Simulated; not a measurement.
MgBr2 (CdI2 type, space group No. 164), plane-wave PAW PBE, all energies at zero smearing, with the estimated change up to a 700 eV cutoff added, with one set of potentials and settings (totals compare only within such a set). Cell of 3 atoms (1 Mg, 2 Br): -7494.694 eV.

| element | reference phase | E (eV/atom) |
|---|---|---|
| Mg | P6_3/mmc, 2 atoms in the cell | -1923.8026 |
| Br | Cmce, 4 atoms in the cell | -2783.1821 |

Formation energy per atom, worked out: (-7494.694 − 1×(-1923.8026) − 2×(-2783.1821))/3 = -1.509 eV/atom (-146 kJ per mol of atoms), at 0 K, without zero-point energy or fitted corrections.

Measured, for comparison: ΔH_f (eV/atom) -1.81 [room temperature; 298 K; as given in Amanda Wang, Ryan Kingsbury, Matthew McDermott et al., Scientific Reports (2021), doi:10.1038/s41598-021-94550-5] against -1.51. The calculation is for a static lattice.

Space group P-3m1 (CdI2 type). The workflow started from an entry of the Crystallography Open Database (COD). Whether it is the stable phase at ambient conditions was not checked. The PBE relaxation kept the symmetry of its start; whether a distortion lowers the energy is not shown. The volume lies over 15 % above that of the usual cell of this phase: another minimum, or an error of the functional. A crystal of weakly bound layers computed without a dispersion correction: the cell and the soft elastic constants depend strongly on that. The references are the lowest solids computed at this level, not always the standard phases.

Potentials: the later of the program's two PAW sets.
